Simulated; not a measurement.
# Si2 (triplet): the correlation ladder at distance Si1–Si2 = 7.578 Å, 6-31G, part 2 of 3

Gaussian basis; 6-31G, core rule «outside noble gas», up to 10 orbitals frozen. The steps go on from the part before.

## 11. CCSDTQ on UHF

in.yaml reads:

```yaml
crystal:
  periodic: [false, false, false]
  atoms:
    - {symbol: Si, position_ang: [0.000000, 0.000000, 0.000000]}
    - {symbol: Si, position_ang: [0.000000, 0.000000, 7.578000]}
basis:
  gaussian: {orbitals: 6-31G}
magnetization: {spin_polarized: true, initial_magnetization: 2}
correlation: {method: ccsdtq, electrons: outside_noble_gas}
```

Launch:

```bash
$ dft run in.yaml --threads 1 --pin off --events-out ev --progress --plain --max-ram 2393MiB
```

Log:

```text
Functional definition: HF
  name "HF"
  cite "Fock, Z. Phys. 61, 126 (1930) doi:10.1007/BF01340294"
  parent pbe
  exchange = exact_x
  correlation = 0
468 factors; integrals over basis functions are off by at most 2.9e-8 eV
mean field evaluation 1: about -15714.4918 eV, gradient 3.0e0 eV
mean field evaluation 2: about -15714.4923 eV, gradient 3.0e0 eV
mean field evaluation 4: about -15714.6667 eV, gradient 2.0e-1 eV
mean field evaluation 8: about -15714.6670 eV, gradient 3.2e-3 eV
mean field evaluation 16: about -15717.2846 eV, gradient 4.8e0 eV
mean field evaluation 32: about -15718.3030 eV, gradient 4.3e-2 eV
mean field evaluation 64: about -15718.3033 eV, gradient 8.2e-4 eV
mean field evaluation 96: about -15718.3012 eV, gradient 2.4e-3 eV
mean field evaluation 128: about -15718.3032 eV, gradient 1.1e-2 eV
mean field evaluation 160: about -15718.3033 eV, gradient 3.0e-6 eV
mean field evaluation 192: about -15718.3033 eV, gradient 3.0e-4 eV
mean field evaluation 224: about -15714.6670 eV, gradient 1.3e-3 eV
mean field evaluation 256: about -15711.6483 eV, gradient 4.5e-3 eV
mean field evaluation 288: about -15718.3035 eV, gradient 7.7e-3 eV
mean field evaluation 320: about -15718.3033 eV, gradient 1.6e-4 eV
mean field evaluation 352: about -15718.3033 eV, gradient 1.3e-3 eV
mean field evaluation 384: about -15718.3033 eV, gradient 2.6e-4 eV
mean field evaluation 416: about -15715.0729 eV, gradient 1.3e-3 eV
mean field evaluation 448: about -15715.0837 eV, gradient 1.8e-6 eV
mean field evaluation 480: about -15715.0817 eV, gradient 2.7e-2 eV
mean field evaluation 512: about -15718.3033 eV, gradient 2.8e-3 eV
mean field evaluation 544: about -15718.2544 eV, gradient 1.2e0 eV
mean field evaluation 576: about -15718.3033 eV, gradient 5.7e-4 eV
mean field evaluation 608: about -15718.3033 eV, gradient 2.3e-6 eV
mean field evaluation 640: about -15715.6498 eV, gradient 3.4e0 eV
mean field evaluation 672: about -15718.3033 eV, gradient 9.1e-4 eV
mean field evaluation 704: about -15718.3033 eV, gradient 5.0e-6 eV
mean field evaluation 736: about -15718.3033 eV, gradient 4.4e-7 eV
mean field evaluation 768: about -15718.3033 eV, gradient 2.9e-3 eV
mean field evaluation 800: about -15718.2537 eV, gradient 1.2e0 eV
mean field evaluation 832: about -15718.3033 eV, gradient 9.9e-5 eV
mean field evaluation 864: about -15718.3028 eV, gradient 3.9e-2 eV
mean field evaluation 896: about -15718.3033 eV, gradient 2.0e-5 eV
mean field evaluation 928: about -15718.3035 eV, gradient 6.8e-3 eV
mean field evaluation 960: about -15718.3031 eV, gradient 2.7e-2 eV
mean field evaluation 992: about -15718.3034 eV, gradient 1.3e-2 eV
mean field evaluation 1024: about -15718.3033 eV, gradient 3.5e-3 eV
mean field evaluation 1056: about -15718.3031 eV, gradient 3.8e-2 eV
mean field evaluation 1088: about -15718.2993 eV, gradient 3.5e-1 eV
mean field evaluation 1120: about -15718.3018 eV, gradient 1.7e-2 eV
mean field evaluation 1152: about -15718.3033 eV, gradient 1.9e-5 eV
mean field evaluation 1184: about -15718.3033 eV, gradient 1.8e-6 eV
mean field evaluation 1216: about -15715.0710 eV, gradient 1.6e-1 eV
mean field evaluation 1248: about -15718.3011 eV, gradient 2.0e-1 eV
mean field evaluation 1280: about -15718.3027 eV, gradient 9.0e-3 eV
mean field evaluation 1312: about -15718.3024 eV, gradient 6.8e-2 eV
mean field evaluation 1344: about -15718.3032 eV, gradient 2.0e-1 eV
mean field evaluation 1376: about -15718.3018 eV, gradient 2.0e-3 eV
mean field evaluation 1408: about -15718.2070 eV, gradient 2.2e0 eV
mean field evaluation 1440: about -15718.3030 eV, gradient 1.3e-2 eV
mean field evaluation 1472: about -15718.2982 eV, gradient 1.8e-2 eV
mean field evaluation 1504: about -15718.3033 eV, gradient 1.0e-2 eV
mean field evaluation 1536: about -15718.3034 eV, gradient 1.4e-1 eV
mean field evaluation 1568: about -15718.3030 eV, gradient 3.3e-2 eV
mean field evaluation 1600: about -15718.3018 eV, gradient 2.0e-3 eV
mean field evaluation 1632: about -15718.3009 eV, gradient 4.6e-2 eV
mean field evaluation 1664: about -15718.3028 eV, gradient 2.6e-2 eV
mean field evaluation 1696: about -15718.3002 eV, gradient 2.0e-1 eV
mean field evaluation 1728: about -15718.3028 eV, gradient 3.0e-2 eV
mean field evaluation 1760: about -15718.3012 eV, gradient 1.4e-2 eV
mean field evaluation 1792: about -15718.3012 eV, gradient 4.6e-3 eV
mean field evaluation 1824: about -15718.3033 eV, gradient 1.4e-2 eV
mean field evaluation 1856: about -15718.3003 eV, gradient 1.7e-3 eV
mean field evaluation 1888: about -15718.3027 eV, gradient 1.5e-2 eV
mean field evaluation 1920: about -15718.3012 eV, gradient 1.9e-3 eV
mean field evaluation 1952: about -15717.2388 eV, gradient 1.8e-1 eV
mean field evaluation 1984: about -15717.2326 eV, gradient 9.1e-4 eV
mean field evaluation 2016: about -15717.2371 eV, gradient 3.0e-2 eV
mean field evaluation 2048: about -15715.1238 eV, gradient 4.5e-4 eV
mean field evaluation 2080: about -15715.1205 eV, gradient 3.0e-2 eV
mean field evaluation 2112: about -15715.0644 eV, gradient 1.0e0 eV
mean field evaluation 2144: about -15715.0810 eV, gradient 9.6e-3 eV
mean field evaluation 2176: about -15715.0700 eV, gradient 2.4e-2 eV
mean field evaluation 2208: about -15715.0671 eV, gradient 1.1e-3 eV
mean field evaluation 2240: about -15718.3003 eV, gradient 2.9e-4 eV
mean field evaluation 2272: about -15718.3040 eV, gradient 1.1e-2 eV
mean field evaluation 2304: about -15718.2971 eV, gradient 5.6e-1 eV
mean field evaluation 2336: about -15718.3033 eV, gradient 1.7e-3 eV
mean field evaluation 2368: about -15718.3046 eV, gradient 9.5e-3 eV
mean field evaluation 2400: about -15718.2978 eV, gradient 4.8e-2 eV
mean field evaluation 2432: about -15718.2996 eV, gradient 2.4e-3 eV
mean field evaluation 2464: about -15717.2326 eV, gradient 3.5e-3 eV
mean field evaluation 2496: about -15717.2343 eV, gradient 2.7e-2 eV
mean field evaluation 2528: about -15717.1823 eV, gradient 1.4e0 eV
mean field evaluation 2560: about -15715.4074 eV, gradient 5.8e-4 eV
mean field evaluation 2592: about -15715.1201 eV, gradient 9.9e-2 eV
mean field evaluation 2624: about -15715.0875 eV, gradient 1.2e0 eV
mean field evaluation 2656: about -15715.0810 eV, gradient 1.5e-4 eV
mean field evaluation 2688: about -15715.0846 eV, gradient 5.5e-2 eV
mean field evaluation 2720: about -15714.6254 eV, gradient 2.8e-2 eV
mean field evaluation 2752: about -15714.5663 eV, gradient 5.9e-4 eV
mean field evaluation 2784: about -15714.6670 eV, gradient 3.1e-2 eV
mean field evaluation 2816: about -15713.8284 eV, gradient 9.0e-3 eV
mean field evaluation 2848: about -15717.2326 eV, gradient 8.8e-4 eV
mean field evaluation 2880: about -15715.0804 eV, gradient 1.2e-1 eV
mean field evaluation 2912: about -15715.1238 eV, gradient 9.6e-4 eV
mean field evaluation 2944: about -15715.0837 eV, gradient 2.0e-3 eV
mean field evaluation 2976: about -15714.6670 eV, gradient 2.1e-2 eV
mean field evaluation 3008: about -15714.6235 eV, gradient 5.2e-1 eV
mean field evaluation 3040: about -15714.5882 eV, gradient 5.3e-4 eV
mean field evaluation 3072: about -15714.5600 eV, gradient 3.5e-2 eV
mean field evaluation 3104: about -15713.8592 eV, gradient 2.7e0 eV
mean field evaluation 3136: about -15715.4073 eV, gradient 4.6e-2 eV
mean field evaluation 3168: about -15715.0817 eV, gradient 5.6e-3 eV
mean field evaluation 3200: about -15715.0806 eV, gradient 9.5e-2 eV
mean field evaluation 3232: about -15715.0692 eV, gradient 1.5e-1 eV
mean field evaluation 3264: about -15715.0700 eV, gradient 1.3e-3 eV
mean field evaluation 3296: about -15714.6301 eV, gradient 3.0e-3 eV
mean field evaluation 3328: about -15714.5596 eV, gradient 5.2e-1 eV
mean field evaluation 3360: about -15714.5601 eV, gradient 1.5e-2 eV
mean field evaluation 3392: about -15713.8574 eV, gradient 2.7e0 eV
mean field evaluation 3424: about -15715.4021 eV, gradient 3.1e-3 eV
mean field evaluation 3456: about -15715.1218 eV, gradient 2.4e-1 eV
mean field evaluation 3488: about -15715.0810 eV, gradient 2.2e-3 eV
mean field evaluation 3520: about -15715.0671 eV, gradient 1.3e-3 eV
mean field evaluation 3552: about -15715.0698 eV, gradient 7.4e-3 eV
mean field evaluation 3584: about -15714.6254 eV, gradient 5.3e-2 eV
mean field evaluation 3616: about -15714.5628 eV, gradient 1.4e-1 eV
mean field evaluation 3648: about -15715.1238 eV, gradient 7.4e-3 eV
mean field evaluation 3680: about -15710.9653 eV, gradient 7.5e0 eV
mean field evaluation 3712: about -15715.1175 eV, gradient 5.2e-2 eV
mean field evaluation 3744: about -15715.1212 eV, gradient 1.1e-2 eV
mean field evaluation 3776: about -15715.0726 eV, gradient 5.2e-2 eV
mean field evaluation 3808: about -15715.0725 eV, gradient 8.5e-2 eV
mean field evaluation 3840: about -15714.5881 eV, gradient 3.3e-2 eV
mean field evaluation 3872: about -15714.5875 eV, gradient 1.5e-1 eV
mean field evaluation 3904: about -15714.5630 eV, gradient 3.2e-3 eV
mean field evaluation 3936: about -15710.9425 eV, gradient 7.9e0 eV
mean field evaluation 3968: about -15711.4061 eV, gradient 5.5e0 eV
mean field evaluation 4000: about -15715.0810 eV, gradient 3.2e-4 eV
mean field evaluation 4032: about -15715.0847 eV, gradient 1.1e-2 eV
mean field evaluation 4064: about -15715.0858 eV, gradient 1.4e-1 eV
mean field evaluation 4096: about -15715.0842 eV, gradient 3.5e-1 eV
mean field evaluation 4128: about -15714.6188 eV, gradient 5.2e-1 eV
mean field evaluation 4160: about -15714.5882 eV, gradient 4.4e-3 eV
mean field evaluation 4192: about -15714.5599 eV, gradient 5.7e-2 eV
mean field evaluation 4224: about -15710.6216 eV, gradient 1.2e1 eV
mean field evaluation 4256: about -15715.3682 eV, gradient 5.0e-4 eV
mean field evaluation 4288: about -15715.1237 eV, gradient 5.0e-2 eV
mean field evaluation 4320: about -15715.0810 eV, gradient 4.4e-4 eV
mean field evaluation 4352: about -15715.0671 eV, gradient 3.4e-4 eV
mean field evaluation 4384: about -15715.0671 eV, gradient 2.6e-4 eV
mean field evaluation 4416: about -15714.6255 eV, gradient 6.7e-4 eV
mean field evaluation 4448: about -15714.5633 eV, gradient 2.5e-2 eV
mean field evaluation 4480: about -15715.1238 eV, gradient 1.7e-3 eV
mean field evaluation 4512: about -15717.2281 eV, gradient 1.9e-2 eV
mean field evaluation 4544: about -15715.1202 eV, gradient 1.5e-1 eV
mean field evaluation 4576: about -15715.1175 eV, gradient 4.9e-2 eV
mean field evaluation 4608: about -15715.1212 eV, gradient 3.8e-4 eV
mean field evaluation 4640: about -15715.1205 eV, gradient 8.0e-4 eV
mean field evaluation 4672: about -15714.6670 eV, gradient 7.9e-3 eV
mean field evaluation 4704: about -15714.5601 eV, gradient 9.8e-3 eV
mean field evaluation 4736: about -15714.5629 eV, gradient 5.7e-2 eV
mean field evaluation 4768: about -15711.0170 eV, gradient 7.8e0 eV
mean field evaluation 4800: about -15711.1892 eV, gradient 6.8e0 eV
mean field evaluation 4832: about -15715.0727 eV, gradient 2.5e-4 eV
mean field evaluation 4864: about -15715.0700 eV, gradient 1.1e-2 eV
mean field evaluation 4896: about -15715.0845 eV, gradient 2.0e-2 eV
mean field evaluation 4928: about -15715.0837 eV, gradient 6.8e-4 eV
mean field evaluation 4960: about -15714.5686 eV, gradient 1.3e-1 eV
mean field evaluation 4992: about -15714.5659 eV, gradient 2.8e-2 eV
mean field evaluation 5024: about -15711.0057 eV, gradient 7.9e0 eV
mean field evaluation 5056: about -15711.0316 eV, gradient 7.5e0 eV
mean field evaluation 5088: about -15715.0698 eV, gradient 8.1e-3 eV
mean field evaluation 5120: about -15715.0700 eV, gradient 4.2e-2 eV
mean field evaluation 5152: about -15715.0838 eV, gradient 1.5e-1 eV
mean field evaluation 5184: about -15715.0837 eV, gradient 7.0e-3 eV
mean field evaluation 5216: about -15714.5690 eV, gradient 6.5e-4 eV
mean field evaluation 5248: about -15714.5654 eV, gradient 1.3e-1 eV
mean field evaluation 5280: about -15717.1752 eV, gradient 2.0e0 eV
mean field evaluation 5312: about -15717.2283 eV, gradient 6.0e-5 eV
mean field evaluation 5344: about -15715.0671 eV, gradient 3.3e-4 eV
mean field evaluation 5376: about -15715.1176 eV, gradient 1.7e-4 eV
mean field evaluation 5408: about -15715.0847 eV, gradient 2.0e-3 eV
mean field evaluation 5440: about -15715.0862 eV, gradient 9.9e-2 eV
mean field evaluation 5472: about -15714.5690 eV, gradient 3.9e-2 eV
mean field evaluation 5504: about -15714.5661 eV, gradient 1.1e-3 eV
mean field evaluation 5536: about -15714.6670 eV, gradient 4.7e-4 eV
mean field evaluation 5568: about -15717.2283 eV, gradient 7.0e-3 eV
mean field evaluation 5600: about -15715.0698 eV, gradient 1.4e-3 eV
mean field evaluation 5632: about -15715.1176 eV, gradient 1.1e-2 eV
mean field evaluation 5664: about -15715.0847 eV, gradient 3.4e-2 eV
mean field evaluation 5696: about -15715.0669 eV, gradient 1.1e0 eV
mean field evaluation 5728: about -15714.5629 eV, gradient 5.0e-1 eV
mean field evaluation 5760: about -15714.5661 eV, gradient 2.8e-2 eV
mean field evaluation 5792: about -15714.6670 eV, gradient 5.6e-3 eV
mean field evaluation 5824: about -15718.3003 eV, gradient 1.6e-6 eV
mean field evaluation 5856: about -15715.1205 eV, gradient 1.8e-6 eV
mean field -15718.30333267 eV, -577.6369932270 hartree, gradient 2.0e-10 eV, S^2 3.000003; 74 other end points of the search recorded, 0 dependent functions left out
determinant -15718.30333267 eV, -577.6369932270 hartree, with singles and doubles -15720.03069217 eV, -577.7004725177 hartree
determinant -15718.30331978 eV, -577.6369927533 hartree, with singles and doubles -15720.03069366 eV, -577.7004725723 hartree
determinant -15718.30331830 eV, -577.6369926988 hartree, with singles and doubles -15720.03087461 eV, -577.7004792222 hartree
determinant -15718.30120546 eV, -577.6369150536 hartree, with singles and doubles -15720.02875381 eV, -577.7004012842 hartree
determinant -15718.30117306 eV, -577.6369138628 hartree, with singles and doubles -15720.02874454 eV, -577.7004009435 hartree
determinant -15718.30115963 eV, -577.6369133691 hartree, with singles and doubles -15720.02872002 eV, -577.7004000425 hartree
determinant -15718.30034997 eV, -577.6368836148 hartree, with singles and doubles -15720.02805842 eV, -577.7003757291 hartree
determinant -15718.30031695 eV, -577.6368824014 hartree, with singles and doubles -15720.02802180 eV, -577.7003743836 hartree
determinant -15718.30030447 eV, -577.6368819425 hartree, with singles and doubles -15720.02803650 eV, -577.7003749235 hartree
determinant -15718.29815287 eV, -577.6368028728 hartree, with singles and doubles -15720.02623666 eV, -577.7003087808 hartree
determinant -15717.23431873 eV, -577.5977076894 hartree, with singles and doubles -15718.98525667 eV, -577.6620534718 hartree
determinant -15717.23255616 eV, -577.5976429161 hartree, with singles and doubles -15718.98381589 eV, -577.6620005242 hartree
determinant -15717.22828370 eV, -577.5974859061 hartree, with singles and doubles -15718.98031141 eV, -577.6618717366 hartree
determinant -15715.40737444 eV, -577.5305687251 hartree, with singles and doubles -15718.51157579 eV, -577.6446460204 hartree
determinant -15715.40210464 eV, -577.5303750633 hartree, with singles and doubles -15718.50582861 eV, -577.6444348156 hartree
determinant -15715.36855494 eV, -577.5291421346 hartree, with singles and doubles -15718.49126384 eV, -577.6438995700 hartree
determinant -15715.36823469 eV, -577.5291303657 hartree, with singles and doubles -15718.49286753 eV, -577.6439585045 hartree
determinant -15715.35792363 eV, -577.5287514414 hartree, with singles and doubles -15718.50870412 eV, -577.6445404886 hartree
determinant -15715.35463902 eV, -577.5286307341 hartree, with singles and doubles -15718.50575209 eV, -577.6444320035 hartree
determinant -15715.35247721 eV, -577.5285512891 hartree, with singles and doubles -15718.50539761 eV, -577.6444189765 hartree
determinant -15715.12380817 eV, -577.5201478569 hartree, with singles and doubles -15718.52092368 eV, -577.6449895493 hartree
determinant -15715.12116379 eV, -577.5200506776 hartree, with singles and doubles -15718.51906271 eV, -577.6449211596 hartree
determinant -15715.12053433 eV, -577.5200275453 hartree, with singles and doubles -15718.54078030 eV, -577.6457192663 hartree
determinant -15715.11758311 eV, -577.5199190899 hartree, with singles and doubles -15718.53879311 eV, -577.6456462386 hartree
determinant -15715.08471585 eV, -577.5187112406 hartree, with singles and doubles -15718.52720750 eV, -577.6452204752 hartree
determinant -15715.08368715 eV, -577.5186734365 hartree, with singles and doubles -15718.50643524 eV, -577.6444571086 hartree
determinant -15715.08174850 eV, -577.5186021922 hartree, with singles and doubles -15718.52522596 eV, -577.6451476551 hartree
determinant -15715.08102662 eV, -577.5185756636 hartree, with singles and doubles -15718.50458041 eV, -577.6443889451 hartree
determinant -15715.07273822 eV, -577.5182710707 hartree, with singles and doubles -15718.52293424 eV, -577.6450634357 hartree
determinant -15715.07000791 eV, -577.5181707336 hartree, with singles and doubles -15718.52103564 eV, -577.6449936634 hartree
determinant -15715.06982767 eV, -577.5181641100 hartree, with singles and doubles -15718.52182722 eV, -577.6450227537 hartree
determinant -15715.06709631 eV, -577.5180637343 hartree, with singles and doubles -15718.51992882 eV, -577.6449529885 hartree
determinant -15714.66698712 eV, -577.5033599928 hartree, with singles and doubles -15718.72520106 eV, -577.6524966045 hartree
determinant -15711.64832754 eV, -577.3924262995 hartree, with singles and doubles -15717.05487773 eV, -577.5911133541 hartree
determinant -15718.30333267 eV, -577.6369932270 hartree, with singles and doubles -15720.03178296 eV, -577.7005126035 hartree
determinant -15718.30331978 eV, -577.6369927533 hartree, with singles and doubles -15720.03178954 eV, -577.7005128452 hartree
determinant -15718.30331830 eV, -577.6369926988 hartree, with singles and doubles -15720.03185738 eV, -577.7005153384 hartree
determinant -15718.30120546 eV, -577.6369150536 hartree, with singles and doubles -15720.02972540 eV, -577.7004369897 hartree
determinant -15718.30117306 eV, -577.6369138628 hartree, with singles and doubles -15720.02971479 eV, -577.7004365996 hartree
determinant -15718.30115963 eV, -577.6369133691 hartree, with singles and doubles -15720.02971305 eV, -577.7004365359 hartree
determinant -15718.30034997 eV, -577.6368836148 hartree, with singles and doubles -15720.02889150 eV, -577.7004063445 hartree
determinant -15718.30031695 eV, -577.6368824014 hartree, with singles and doubles -15720.02887660 eV, -577.7004057968 hartree
determinant -15718.30030447 eV, -577.6368819425 hartree, with singles and doubles -15720.02887634 eV, -577.7004057871 hartree
determinant -15718.29815287 eV, -577.6368028728 hartree, with singles and doubles -15720.02677344 eV, -577.7003285070 hartree
determinant -15717.23890809 eV, -577.5978763451 hartree, with singles and doubles -15718.98981789 eV, -577.6622210936 hartree
determinant -15717.22811400 eV, -577.5974796697 hartree, with singles and doubles -15718.98016234 eV, -577.6618662585 hartree
10 core orbitals not correlated: weight in the atoms' cores, before any rotation towards them, 1.000 or more for the frozen orbitals, at most 0.000 for the correlated occupied ones
[... 1 line left out ...]
second order -0.82403389 eV of doubles, -0.00000000 eV of singles
[... 326 lines left out ...]
the amplitudes didn't converge, or were refused; trying again from the screening CCSD amplitudes
[... 322 lines left out ...]
Error: not converged in 300 cycles: update norm 3.142e-2, energy change 1.024e-7 eV, smallest ratio of the change in the update to the step in singles and doubles: 1.2e-4
```

Run time: 4.9 min. Hardware: 1 thread of Arm Neoverse V1, shared host.

The run did not converge; it gives no energy for the table.

## 12. CASSCF and MRCISD+Q, 4 electrons in 4 orbitals

in.yaml reads:

```yaml
crystal:
  periodic: [false, false, false]
  atoms:
    - {symbol: Si, position_ang: [0.000000, 0.000000, 0.000000]}
    - {symbol: Si, position_ang: [0.000000, 0.000000, 7.578000]}
basis:
  gaussian: {orbitals: 6-31G}
magnetization: {spin_polarized: false, initial_magnetization: 2}
correlation: {method: fic_mrcisd_q, electrons: outside_noble_gas, active_space: {window: {electrons: 4, orbitals: 4}}}
```

The command is unchanged.

Log, cut to the lines that bear on the results:

```text
Functional definition: HF
  name "HF"
  cite "Fock, Z. Phys. 61, 126 (1930) doi:10.1007/BF01340294"
  parent pbe
[...]
280 factors; integrals over basis functions are off by at most 1.4e-4 eV
[...]
mean field -15717.23871714 eV, -577.5978693279 hartree, gradient 3.9e-6 eV, S^2 2.000000; 41 other end points of the search recorded, 0 dependent functions left out
[...]
contracted CI cycle   6: correlation -1.24039936 eV, -0.0455838356 hartree, residual 1.50e-3 eV
contracted CI cycle   7: correlation -1.24039962 eV, -0.0455838451 hartree, residual 1.99e-3 eV
contracted CI cycle   8: correlation -1.24040004 eV, -0.0455838607 hartree, residual 1.72e-3 eV
contracted CI cycle   9: correlation -1.24040020 eV, -0.0455838667 hartree, residual 6.26e-4 eV
state -15718.84543224 eV, -577.6569150188 hartree; corrected -15720.15290539 eV, -577.7049637707 hartree
Total energy: -15720.15290539 eV, -577.7049637707 hartree
```

Run time: 6 s. Hardware: 1 thread of Arm Neoverse V1, shared host.

From the report: 10 determinants; active occupations 1.00, 1.00, 1.00, 1.00.

## 13. CASSCF and NEVPT2, 4 electrons in 4 orbitals

in.yaml: that of step 12 with these lines changed.

```diff
@@ -8,2 +8,2 @@
 magnetization: {spin_polarized: false, initial_magnetization: 2}
-correlation: {method: fic_mrcisd_q, electrons: outside_noble_gas, active_space: {window: {electrons: 4, orbitals: 4}}}
+correlation: {method: sc_nevpt2, electrons: outside_noble_gas, active_space: {window: {electrons: 4, orbitals: 4}}}
```

Same command.

Log, cut to the lines that bear on the results:

```text
Functional definition: HF
  name "HF"
  cite "Fock, Z. Phys. 61, 126 (1930) doi:10.1007/BF01340294"
  parent pbe
[...]
280 factors; integrals over basis functions are off by at most 1.4e-4 eV
[...]
mean field -15717.23871714 eV, -577.5978693279 hartree, gradient 3.9e-6 eV, S^2 2.000000; 41 other end points of the search recorded, 0 dependent functions left out
reference -15714.66516673 eV, -577.5032930946 hartree; 15, 13 occupied and 11, 13 virtual orbitals, 280 factors
state -15718.84543224 eV, -577.6569150188 hartree
state -15718.84543224 eV, -577.6569150188 hartree; corrected -15719.62553793 eV, -577.6855833741 hartree
Total energy: -15719.62553793 eV, -577.6855833741 hartree
```

Wall time 6 s (1 thread of Arm Neoverse V1, shared host).

From the report: 10 determinants; active occupations 1.00, 1.00, 1.00, 1.00.

(Part 2 of 3 ends here.)
